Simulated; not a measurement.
Data sheet: ZrO₂ (DFT)

ZrO$_{2}$:
```xyz
6
Lattice="3.5845 0.0000 0.0000 0.0000 3.5845 0.0000 0.0000 0.0000 5.1788" Properties=species:S:1:pos:R:3 pbc="T T T"
Zr     0.0000     0.0000     0.0000
Zr     1.7922     1.7922     2.5894
O      0.0000     1.7922     1.5477
O      0.0000     1.7922     4.1371
O      1.7922     0.0000     1.0417
O      1.7922     0.0000     3.6311
```

Space group P4_2/nmc (No. 137); conventional cell a = 3.5845 Å, b = 3.5845 Å, c = 5.1788 Å, α = 90.00°, β = 90.00°, γ = 90.00°.

Method: the unnamed program at the PBEsol level (PAW). Geometry: relaxed at this level of theory. Other levels are named where they apply.

Cell and energy:

```
Quantity                                                      Result
-----------------------------------------------------  -------------
Volume per atom                                             11.09 Å³
Density                                                   6.15 g/cm³
Formation energy from the elements (no fitted shifts)  -3.45 eV/atom
```

Electronic structure:

```
Quantity                                                                           Result
------------------------------------------------  ---------------------------------------
Band gap                                                               4.00 eV (indirect)
Valence-band maximum                              on the M–Γ line, 57 % of the way from M
Conduction-band minimum                                                              at Γ
Smallest direct gap on the standard path                                          4.12 eV
Electron effective mass                             0.57, 0.57, 2.1 mₑ (principal values)
Electron effective mass with spin–orbit coupling    0.57, 0.57, 2.1 mₑ (principal values)
Hole effective mass                                   0.69, 2.3, 14 mₑ (principal values)
Hole effective mass with spin–orbit coupling          0.69, 2.3, 10 mₑ (principal values)
HSE06 gap on the PBEsol cell                                                      5.73 eV
Gap with spin–orbit coupling                                                      4.00 eV
```

Mechanics:

```
Item                                                                                                      Result
--------------------------------------------  ------------------------------------------------------------------
Bulk modulus (Birch–Murnaghan fit)                                                                       181 GPa
Pressure derivative B′                                                                                       5.9
Elastic constants (relaxed ions, GPa)         C11 = 371, C12 = 224, C13 = 65.3, C33 = 307, C44 = 31.6, C66 = 169
Mechanical stability                                                      stable (all eigenvalues of C positive)
Hill bulk and shear moduli                                                                      190 and 74.3 GPa
Young's modulus                                                                                          197 GPa
Poisson's ratio                                                                                             0.33
Debye temperature from the elastic constants                                                               520 K
```

Dielectric response:

```
Item                                                                          Value
--------------------------------------------------------  -------------------------
Electronic dielectric constant ε∞ (DFPT)                  5.79 (xx = yy), 5.17 (zz)
Static dielectric constant ε0 (ions relaxed, cell fixed)  67.9 (xx = yy), 19.5 (zz)
Born charges (a third of the trace)                             Zr +5.50, O -2.75 e
```

Phonons:

```
Item                                                                       Value
--------------------------------------------------  ----------------------------
Highest zone-centre frequency (without LO–TO term)                      639 cm⁻¹
Zone-centre stability                                     no imaginary mode at Γ
Dynamical stability on the path                     stable (no imaginary branch)
Zero-point energy                                                  67.4 meV/atom
Vibrational entropy at 300 K                             18.7 J/(K·mol of atoms)
```

Measured values beside these (the calculation is for a static lattice, so differences also hold thermal and zero-point effects unless the basis says static lattice):

| quantity | measured | PBEsol | basis and source |
|---|---|---|---|
| ε∞ | 4.90 | 5.58 | temperature not stated; as given in Matteo Gerosa, Carlo Enrico Bottani, Lucia Caramella et al., Physical Review B (2015), arXiv:1508.02174 |

This is a known high-temperature phase of the composition, computed here at zero pressure and temperature. Symmetry was held in the PBEsol relaxation. The run is not spin-polarised. The references are the lowest solids computed at this level, not always the standard phases (solids in place of the gases). Spin–orbit coupling is left out wherever it is not named.

Potentials: the earlier of the program's two PAW sets. The files were generated under PBE; for other functionals the program regenerates the frozen cores, and for LDA and PBEsol the local potential too.
